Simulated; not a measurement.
**H₂Cl (doublet): the correlation ladder at distance H1–H2 along a hydrogen transfer = 0.880 Å, 6-31G**

Aim: climb from Hartree-Fock through coupled cluster and multireference methods for H₂Cl (doublet) at one geometry and basis, and see what each rung misses.

Method: 6-31G, core rule «outside noble gas», up to 5 orbitals frozen; program: unnamed code, Gaussian basis.

The runs, in order: UHF; CCSD(T) on ROHF; CCSD(T) on UHF; BCCD(T) on ROHF; CISD; CCSDT(Q) on ROHF; CCSDT(Q) on UHF; CISDTQ; CCSDTQ on ROHF; CCSDTQ on UHF; CASSCF and MRCISD+Q, 3 electrons in 3 orbitals; CASSCF and NEVPT2, 3 electrons in 3 orbitals; CASSCF and MRCISD+Q, 9 electrons in 6 orbitals; CASSCF and NEVPT2, 9 electrons in 6 orbitals; Full CI.

12 further runs of the same task are left out: 2 for a mislabelled method, 1 that didn't finish, 9 set aside as unsound or not needed.

**1. The system**

The geometry derives from fragments relaxed apart (PBE0/def2-TZVP) and kept rigid, so it is no stationary point. A hydrogen atom is moved between rigid fragments.

3 atoms, charge 0, spin multiplicity 2.

Atoms are counted from 1 here; the program's logs count them from 0.

Bond lengths: H2–Cl3 1.531 Å.

In the tables R marks a restricted open-shell determinant and U an unrestricted one; 'pair' is the active space of 3 electrons in 3 orbitals; 'valence' is the active space of 9 electrons in 6 orbitals; energies count from the table's Hartree-Fock row.

**2. UHF**

in.yaml reads:

```yaml
crystal:
  periodic: [false, false, false]
  atoms:
    - {symbol: H, position_ang: [0.000000, 0.000000, -1.097000]}
    - {symbol: H, position_ang: [0.000000, 0.000000, -0.217000]}
    - {symbol: Cl, position_ang: [0.000000, 0.000000, 1.314000]}
basis:
  gaussian: {orbitals: 6-31G}
magnetization: {spin_polarized: true, initial_magnetization: 1}
hamiltonian: {xc: hf}
output: {orbitals: {seedname: orbitals}}
```

On the command line:

```console
dft run in.yaml --threads 1 --pin off --events-out ev --progress --plain --max-ram 2393MiB
```

The log of the run:

```text
Functional definition: HF
  name "HF"
  cite "Fock, Z. Phys. 61, 126 (1930) doi:10.1007/BF01340294"
  parent pbe
  exchange = exact_x
  correlation = 0
204 factors; integrals over basis functions are off by at most 8.1e-4 eV
mean field evaluation 1: about -12530.9008 eV, gradient 8.0e0 eV
mean field evaluation 2: about -12530.9025 eV, gradient 8.0e0 eV
mean field evaluation 4: about -12531.6183 eV, gradient 1.3e0 eV
mean field evaluation 8: about -12531.6528 eV, gradient 6.1e-3 eV
mean field -12531.65275978 eV, -460.5297446625 hartree, gradient 1.9e-5 eV, S^2 0.785707; 0 other end points of the search recorded, 0 dependent functions left out
reference -12531.65275978 eV, -460.5297446625 hartree; 10, 9 occupied and 7, 8 virtual orbitals, 204 factors
Total energy: -12531.65275978 eV, -460.5297446625 hartree
```

Wall time 0.64 s (1 thread of Arm Neoverse V1, shared host).

From the report: ⟨S²⟩ of the determinant 0.786 (pure doublet: 0.75).

**3. CCSD(T) on ROHF**

in.yaml, as its differences from that of step 2:

```diff
@@ -8,4 +8,3 @@
   gaussian: {orbitals: 6-31G}
-magnetization: {spin_polarized: true, initial_magnetization: 1}
-hamiltonian: {xc: hf}
-output: {orbitals: {seedname: orbitals}}
+magnetization: {spin_polarized: false, initial_magnetization: 1}
+correlation: {method: ccsd_t, electrons: outside_noble_gas}
```

The command is unchanged.

The log of the run, shortened:

```text
Functional definition: HF
  name "HF"
  cite "Fock, Z. Phys. 61, 126 (1930) doi:10.1007/BF01340294"
  parent pbe
[...]
204 factors; integrals over basis functions are off by at most 8.1e-4 eV
[...]
mean field -12531.40109523 eV, -460.5204961611 hartree, gradient 2.8e-6 eV, S^2 0.750000; 3 other end points of the search recorded, 0 dependent functions left out
determinant -12531.40109523 eV, -460.5204961611 hartree, with singles and doubles -12533.36420623 eV, -460.5926391597 hartree
determinant -12530.16635722 eV, -460.4751203759 hartree, with singles and doubles -12531.70614744 eV, -460.5317066231 hartree
5 core orbitals not correlated: weight in the atoms' cores, before any rotation towards them, 1.000 or more for the frozen orbitals, at most 0.000 for the correlated occupied ones
reference -12531.40109523 eV, -460.5204961611 hartree; 5, 4 occupied and 7, 8 virtual orbitals, 204 factors
second order -1.44940725 eV of doubles, -0.11415811 eV of singles
cycle   1  -1.96306490 eV  change    4.6e-5 eV  update   1.6e-4
[...]
cycle   5  -1.96295363 eV  change   -1.2e-6 eV  update   1.1e-6
perturbative correction -0.01685494 eV, -0.0006194078 hartree
Total energy: -12533.38090380 eV, -460.5932527841 hartree
```

It took 0.36 s on 1 thread of Arm Neoverse V1, shared host.

From the report: correlation -1.9798 eV; T1 0.024; largest double amplitude 0.09.

**4. CCSD(T) on UHF**

in.yaml, as its differences from that of step 3:

```diff
@@ -8,3 +8,3 @@
   gaussian: {orbitals: 6-31G}
-magnetization: {spin_polarized: false, initial_magnetization: 1}
+magnetization: {spin_polarized: true, initial_magnetization: 1}
 correlation: {method: ccsd_t, electrons: outside_noble_gas}
```

Same command.

The log of the run, shortened:

```text
Functional definition: HF
  name "HF"
  cite "Fock, Z. Phys. 61, 126 (1930) doi:10.1007/BF01340294"
  parent pbe
[...]
204 factors; integrals over basis functions are off by at most 8.1e-4 eV
[...]
mean field -12531.65275978 eV, -460.5297446625 hartree, gradient 1.4e-6 eV, S^2 0.785707; 1 other end points of the search recorded, 0 dependent functions left out
determinant -12531.65275978 eV, -460.5297446625 hartree, with singles and doubles -12533.36656638 eV, -460.5927258936 hartree
determinant -12530.17680039 eV, -460.4755041553 hartree, with singles and doubles -12531.70627106 eV, -460.5317111660 hartree
5 core orbitals not correlated: weight in the atoms' cores, before any rotation towards them, 1.000 or more for the frozen orbitals, at most 0.000 for the correlated occupied ones
reference -12531.65275978 eV, -460.5297446625 hartree; 5, 4 occupied and 7, 8 virtual orbitals, 204 factors
second order -1.32270843 eV of doubles, -0.00000000 eV of singles
cycle   1  -1.71373619 eV  change    7.0e-5 eV  update   2.2e-4
[...]
cycle   5  -1.71370687 eV  change   -4.0e-6 eV  update   1.7e-6
perturbative correction -0.01465097 eV, -0.0005384133 hartree
Total energy: -12533.38111762 eV, -460.5932606417 hartree
```

It took 0.33 s on 1 thread of Arm Neoverse V1, shared host.

From the report: ⟨S²⟩ of the determinant 0.786 (pure doublet: 0.75); correlation -1.7284 eV; T1 0.013; largest double amplitude 0.09.

**5. BCCD(T) on ROHF**

in.yaml, as its differences from that of step 4:

```diff
@@ -8,3 +8,3 @@
   gaussian: {orbitals: 6-31G}
-magnetization: {spin_polarized: true, initial_magnetization: 1}
-correlation: {method: ccsd_t, electrons: outside_noble_gas}
+magnetization: {spin_polarized: false, initial_magnetization: 1}
+correlation: {method: bccd_t, electrons: outside_noble_gas}
```

Launched as before.

The log of the run, shortened:

```text
Functional definition: HF
  name "HF"
  cite "Fock, Z. Phys. 61, 126 (1930) doi:10.1007/BF01340294"
  parent pbe
[...]
204 factors; integrals over basis functions are off by at most 8.1e-4 eV
[...]
mean field -12531.40109523 eV, -460.5204961611 hartree, gradient 2.8e-6 eV, S^2 0.750000; 3 other end points of the search recorded, 0 dependent functions left out
determinant -12531.40109523 eV, -460.5204961611 hartree, with singles and doubles -12533.36420623 eV, -460.5926391597 hartree
determinant -12530.16635722 eV, -460.4751203759 hartree, with singles and doubles -12531.70614744 eV, -460.5317066231 hartree
5 core orbitals not correlated: weight in the atoms' cores, before any rotation towards them, 1.000 or more for the frozen orbitals, at most 0.000 for the correlated occupied ones
reference -12531.40109523 eV, -460.5204961611 hartree; 5, 4 occupied and 7, 8 virtual orbitals, 204 factors
second order -1.44940725 eV of doubles, -0.11415811 eV of singles
cycle   1  -1.96625799 eV  change   -3.1e-3 eV  update   5.1e-3
[...]
cycle   8  -1.96181339 eV  change   -4.2e-6 eV  update   2.2e-6
perturbative correction -0.01783705 eV, -0.0006554994 hartree
Total energy: -12533.38074567 eV, -460.5932469728 hartree
```

It took 0.45 s on 1 thread of Arm Neoverse V1, shared host.

From the report: correlation -1.9797 eV; largest double amplitude 0.09.

**6. CISD**

in.yaml, as its differences from that of step 5:

```diff
@@ -9,2 +9,2 @@
 magnetization: {spin_polarized: false, initial_magnetization: 1}
-correlation: {method: bccd_t, electrons: outside_noble_gas}
+correlation: {active_space: {ras: {orbitals: [4, 1, 7], electrons: 9, max_holes: 2, max_particles: 2}, fixed_orbitals: true}}
```

Launched as before.

The log of the run:

```text
Functional definition: HF
  name "HF"
  cite "Fock, Z. Phys. 61, 126 (1930) doi:10.1007/BF01340294"
  parent pbe
  exchange = exact_x
  correlation = 0
204 factors; integrals over basis functions are off by at most 8.1e-4 eV
mean field evaluation 1: about -12530.8126 eV, gradient 9.2e0 eV
mean field evaluation 2: about -12530.8141 eV, gradient 9.2e0 eV
mean field evaluation 4: about -12531.3706 eV, gradient 7.8e-1 eV
mean field evaluation 8: about -12531.4011 eV, gradient 2.9e-2 eV
mean field evaluation 16: about -12530.6503 eV, gradient 4.1e0 eV
mean field -12531.40109523 eV, -460.5204961611 hartree, gradient 2.8e-6 eV, S^2 0.750000; 2 other end points of the search recorded, 0 dependent functions left out
reference -12531.40109523 eV, -460.5204961611 hartree; 10, 9 occupied and 7, 8 virtual orbitals, 204 factors
state -12533.30992851 eV, -460.5906444901 hartree
Total energy: -12533.30992851 eV, -460.5906444901 hartree
```

Run time: 0.21 s. Hardware: 1 thread of Arm Neoverse V1, shared host.

From the report: 674 determinants.

**7. CCSDT(Q) on ROHF**

in.yaml, as its differences from that of step 6:

```diff
@@ -9,2 +9,2 @@
 magnetization: {spin_polarized: false, initial_magnetization: 1}
-correlation: {active_space: {ras: {orbitals: [4, 1, 7], electrons: 9, max_holes: 2, max_particles: 2}, fixed_orbitals: true}}
+correlation: {method: ccsdt_q, electrons: outside_noble_gas}
```

Same command.

The log of the run, shortened:

```text
Functional definition: HF
  name "HF"
  cite "Fock, Z. Phys. 61, 126 (1930) doi:10.1007/BF01340294"
  parent pbe
[...]
314 factors; integrals over basis functions are off by at most 1.3e-7 eV
[...]
mean field -12531.40119325 eV, -460.5204997633 hartree, gradient 7.3e-7 eV, S^2 0.750000; 3 other end points of the search recorded, 0 dependent functions left out
determinant -12531.40119325 eV, -460.5204997633 hartree, with singles and doubles -12533.36426818 eV, -460.5926414361 hartree
determinant -12530.16645771 eV, -460.4751240692 hartree, with singles and doubles -12531.70624272 eV, -460.5317101243 hartree
5 core orbitals not correlated: weight in the atoms' cores, before any rotation towards them, 1.000 or more for the frozen orbitals, at most 0.000 for the correlated occupied ones
reference -12531.40119325 eV, -460.5204997633 hartree; 5, 4 occupied and 7, 8 virtual orbitals, 314 factors
second order -1.44942823 eV of doubles, -0.11415530 eV of singles
cycle   1  -1.82427228 eV  change   -2.6e-1 eV  update   4.5e-2
[...]
cycle  11  -1.98352710 eV  change   -4.2e-7 eV  update   8.4e-7
perturbative correction -0.00071861 eV, -0.0000264084 hartree
Total energy: -12533.38543896 eV, -460.5934194480 hartree
```

Run time: 2.7 s. Hardware: 1 thread of Arm Neoverse V1, shared host.

From the report: correlation -1.9842 eV; T1 0.024; largest double amplitude 0.09.

**8. CCSDT(Q) on UHF**

in.yaml, as its differences from that of step 7:

```diff
@@ -8,3 +8,3 @@
   gaussian: {orbitals: 6-31G}
-magnetization: {spin_polarized: false, initial_magnetization: 1}
+magnetization: {spin_polarized: true, initial_magnetization: 1}
 correlation: {method: ccsdt_q, electrons: outside_noble_gas}
```

Same command.

The log of the run, shortened:

```text
Functional definition: HF
  name "HF"
  cite "Fock, Z. Phys. 61, 126 (1930) doi:10.1007/BF01340294"
  parent pbe
[...]
314 factors; integrals over basis functions are off by at most 1.3e-7 eV
[...]
mean field -12531.65285169 eV, -460.5297480402 hartree, gradient 1.5e-6 eV, S^2 0.785707; 1 other end points of the search recorded, 0 dependent functions left out
determinant -12531.65285169 eV, -460.5297480402 hartree, with singles and doubles -12533.36662814 eV, -460.5927281631 hartree
determinant -12530.17690138 eV, -460.4755078668 hartree, with singles and doubles -12531.70636607 eV, -460.5317146575 hartree
5 core orbitals not correlated: weight in the atoms' cores, before any rotation towards them, 1.000 or more for the frozen orbitals, at most 0.000 for the correlated occupied ones
reference -12531.65285169 eV, -460.5297480402 hartree; 5, 4 occupied and 7, 8 virtual orbitals, 314 factors
second order -1.32273010 eV of doubles, -0.00000000 eV of singles
cycle   1  -1.55998272 eV  change   -2.4e-1 eV  update   4.3e-2
[...]
cycle  12  -1.73208391 eV  change    3.9e-7 eV  update   3.3e-7
perturbative correction -0.00055524 eV, -0.0000204047 hartree
Total energy: -12533.38549084 eV, -460.5934213546 hartree
```

It took 3 s on 1 thread of Arm Neoverse V1, shared host.

From the report: ⟨S²⟩ of the determinant 0.786 (pure doublet: 0.75); correlation -1.7326 eV; T1 0.012; largest double amplitude 0.09.

**9. CISDTQ**

in.yaml, as its differences from that of step 8:

```diff
@@ -8,3 +8,3 @@
   gaussian: {orbitals: 6-31G}
-magnetization: {spin_polarized: true, initial_magnetization: 1}
-correlation: {method: ccsdt_q, electrons: outside_noble_gas}
+magnetization: {spin_polarized: false, initial_magnetization: 1}
+correlation: {active_space: {ras: {orbitals: [4, 1, 7], electrons: 9, max_holes: 4, max_particles: 4}, fixed_orbitals: true}}
```

The command is unchanged.

The log of the run:

```text
Functional definition: HF
  name "HF"
  cite "Fock, Z. Phys. 61, 126 (1930) doi:10.1007/BF01340294"
  parent pbe
  exchange = exact_x
  correlation = 0
204 factors; integrals over basis functions are off by at most 8.1e-4 eV
mean field evaluation 1: about -12530.8126 eV, gradient 9.2e0 eV
mean field evaluation 2: about -12530.8141 eV, gradient 9.2e0 eV
mean field evaluation 4: about -12531.3706 eV, gradient 7.8e-1 eV
mean field evaluation 8: about -12531.4011 eV, gradient 2.9e-2 eV
mean field evaluation 16: about -12530.6503 eV, gradient 4.1e0 eV
mean field -12531.40109523 eV, -460.5204961611 hartree, gradient 2.8e-6 eV, S^2 0.750000; 2 other end points of the search recorded, 0 dependent functions left out
reference -12531.40109523 eV, -460.5204961611 hartree; 10, 9 occupied and 7, 8 virtual orbitals, 204 factors
state -12533.38410809 eV, -460.5933705396 hartree
Total energy: -12533.38410809 eV, -460.5933705396 hartree
```

Run time: 0.96 s. Hardware: 1 thread of Arm Neoverse V1, shared host.

From the report: 21,248 determinants.

**10. CCSDTQ on ROHF**

in.yaml, as its differences from that of step 9:

```diff
@@ -9,2 +9,2 @@
 magnetization: {spin_polarized: false, initial_magnetization: 1}
-correlation: {active_space: {ras: {orbitals: [4, 1, 7], electrons: 9, max_holes: 4, max_particles: 4}, fixed_orbitals: true}}
+correlation: {method: ccsdtq, electrons: outside_noble_gas}
```

Same command.

The log of the run, shortened:

```text
Functional definition: HF
  name "HF"
  cite "Fock, Z. Phys. 61, 126 (1930) doi:10.1007/BF01340294"
  parent pbe
[...]
314 factors; integrals over basis functions are off by at most 1.3e-7 eV
[...]
mean field -12531.40119325 eV, -460.5204997633 hartree, gradient 7.3e-7 eV, S^2 0.750000; 3 other end points of the search recorded, 0 dependent functions left out
determinant -12531.40119325 eV, -460.5204997633 hartree, with singles and doubles -12533.36426818 eV, -460.5926414361 hartree
determinant -12530.16645771 eV, -460.4751240692 hartree, with singles and doubles -12531.70624272 eV, -460.5317101243 hartree
5 core orbitals not correlated: weight in the atoms' cores, before any rotation towards them, 1.000 or more for the frozen orbitals, at most 0.000 for the correlated occupied ones
reference -12531.40119325 eV, -460.5204997633 hartree; 5, 4 occupied and 7, 8 virtual orbitals, 314 factors
second order -1.44942823 eV of doubles, -0.11415530 eV of singles
cycle   1  -1.82427235 eV  change   -2.6e-1 eV  update   4.5e-2
[...]
cycle  12  -1.98432807 eV  change    1.6e-7 eV  update   4.8e-7
Total energy: -12533.38552132 eV, -460.5934224748 hartree
```

Wall time 16 s (1 thread of Arm Neoverse V1, shared host); peak memory 0.26 GiB.

From the report: correlation -1.9843 eV; T1 0.024; largest double amplitude 0.09.

**11. CCSDTQ on UHF**

in.yaml, as its differences from that of step 10:

```diff
@@ -8,3 +8,3 @@
   gaussian: {orbitals: 6-31G}
-magnetization: {spin_polarized: false, initial_magnetization: 1}
+magnetization: {spin_polarized: true, initial_magnetization: 1}
 correlation: {method: ccsdtq, electrons: outside_noble_gas}
```

Launched as before.

The log of the run, shortened:

```text
Functional definition: HF
  name "HF"
  cite "Fock, Z. Phys. 61, 126 (1930) doi:10.1007/BF01340294"
  parent pbe
[...]
314 factors; integrals over basis functions are off by at most 1.3e-7 eV
[...]
mean field -12531.65285169 eV, -460.5297480402 hartree, gradient 1.5e-6 eV, S^2 0.785707; 1 other end points of the search recorded, 0 dependent functions left out
determinant -12531.65285169 eV, -460.5297480402 hartree, with singles and doubles -12533.36662814 eV, -460.5927281631 hartree
determinant -12530.17690138 eV, -460.4755078668 hartree, with singles and doubles -12531.70636607 eV, -460.5317146575 hartree
5 core orbitals not correlated: weight in the atoms' cores, before any rotation towards them, 1.000 or more for the frozen orbitals, at most 0.000 for the correlated occupied ones
reference -12531.65285169 eV, -460.5297480402 hartree; 5, 4 occupied and 7, 8 virtual orbitals, 314 factors
second order -1.32273010 eV of doubles, -0.00000000 eV of singles
cycle   1  -1.55998277 eV  change   -2.4e-1 eV  update   4.3e-2
[...]
cycle  12  -1.73274822 eV  change    4.2e-7 eV  update   8.2e-7
Total energy: -12533.38559991 eV, -460.5934253629 hartree
```

Run time: 15 s. Hardware: 1 thread of Arm Neoverse V1, shared host; peak memory 0.26 GiB.

From the report: ⟨S²⟩ of the determinant 0.786 (pure doublet: 0.75); correlation -1.7327 eV; T1 0.012; largest double amplitude 0.09.

**12. CASSCF and MRCISD+Q, 3 electrons in 3 orbitals**

in.yaml, as its differences from that of step 11:

```diff
@@ -8,3 +8,3 @@
   gaussian: {orbitals: 6-31G}
-magnetization: {spin_polarized: true, initial_magnetization: 1}
-correlation: {method: ccsdtq, electrons: outside_noble_gas}
+magnetization: {spin_polarized: false, initial_magnetization: 1}
+correlation: {method: fic_mrcisd_q, electrons: outside_noble_gas, active_space: {window: {electrons: 3, orbitals: 3}}}
```

The command is unchanged.

The log of the run, shortened:

```text
Functional definition: HF
  name "HF"
  cite "Fock, Z. Phys. 61, 126 (1930) doi:10.1007/BF01340294"
  parent pbe
[...]
204 factors; integrals over basis functions are off by at most 8.1e-4 eV
[...]
mean field -12531.40109523 eV, -460.5204961611 hartree, gradient 2.8e-6 eV, S^2 0.750000; 2 other end points of the search recorded, 0 dependent functions left out
reference -12531.40109523 eV, -460.5204961611 hartree; 10, 9 occupied and 7, 8 virtual orbitals, 204 factors
state -12532.16274526 eV, -460.5484862834 hartree
contracted CI cycle   1: correlation 0.00000000 eV, 0.0000000000 hartree, residual 8.17e0 eV
contracted CI cycle   2: correlation -1.13881744 eV, -0.0418507690 hartree, residual 1.34e0 eV
contracted CI cycle   3: correlation -1.17608316 eV, -0.0432202588 hartree, residual 2.80e-1 eV
contracted CI cycle   4: correlation -1.17742465 eV, -0.0432695577 hartree, residual 8.15e-2 eV
contracted CI cycle   5: correlation -1.17753155 eV, -0.0432734864 hartree, residual 2.42e-2 eV
contracted CI cycle   6: correlation -1.17754234 eV, -0.0432738830 hartree, residual 9.60e-3 eV
contracted CI cycle   7: correlation -1.17754440 eV, -0.0432739585 hartree, residual 3.14e-3 eV
contracted CI cycle   8: correlation -1.17754457 eV, -0.0432739648 hartree, residual 9.48e-4 eV
state -12532.16274526 eV, -460.5484862834 hartree; corrected -12533.36651846 eV, -460.5927241325 hartree
Total energy: -12533.36651846 eV, -460.5927241325 hartree
```

It took 0.3 s on 1 thread of Arm Neoverse V1, shared host.

From the report: 9 determinants; active occupations 1.97, 1.00, 0.04.

**13. CASSCF and NEVPT2, 3 electrons in 3 orbitals**

in.yaml, as its differences from that of step 12:

```diff
@@ -9,2 +9,2 @@
 magnetization: {spin_polarized: false, initial_magnetization: 1}
-correlation: {method: fic_mrcisd_q, electrons: outside_noble_gas, active_space: {window: {electrons: 3, orbitals: 3}}}
+correlation: {method: sc_nevpt2, electrons: outside_noble_gas, active_space: {window: {electrons: 3, orbitals: 3}}}
```

Launched as before.

The log of the run:

```text
Functional definition: HF
  name "HF"
  cite "Fock, Z. Phys. 61, 126 (1930) doi:10.1007/BF01340294"
  parent pbe
  exchange = exact_x
  correlation = 0
204 factors; integrals over basis functions are off by at most 8.1e-4 eV
mean field evaluation 1: about -12530.8126 eV, gradient 9.2e0 eV
mean field evaluation 2: about -12530.8141 eV, gradient 9.2e0 eV
mean field evaluation 4: about -12531.3706 eV, gradient 7.8e-1 eV
mean field evaluation 8: about -12531.4011 eV, gradient 2.9e-2 eV
mean field evaluation 16: about -12530.6503 eV, gradient 4.1e0 eV
mean field -12531.40109523 eV, -460.5204961611 hartree, gradient 2.8e-6 eV, S^2 0.750000; 2 other end points of the search recorded, 0 dependent functions left out
reference -12531.40109523 eV, -460.5204961611 hartree; 10, 9 occupied and 7, 8 virtual orbitals, 204 factors
state -12532.16274526 eV, -460.5484862834 hartree
state -12532.16274526 eV, -460.5484862834 hartree; corrected -12533.17982248 eV, -460.5858631817 hartree
Total energy: -12533.17982248 eV, -460.5858631817 hartree
```

Wall time 0.15 s (1 thread of Arm Neoverse V1, shared host).

From the report: 9 determinants; active occupations 1.97, 1.00, 0.04.

(Part 1 of 2 ends here.)
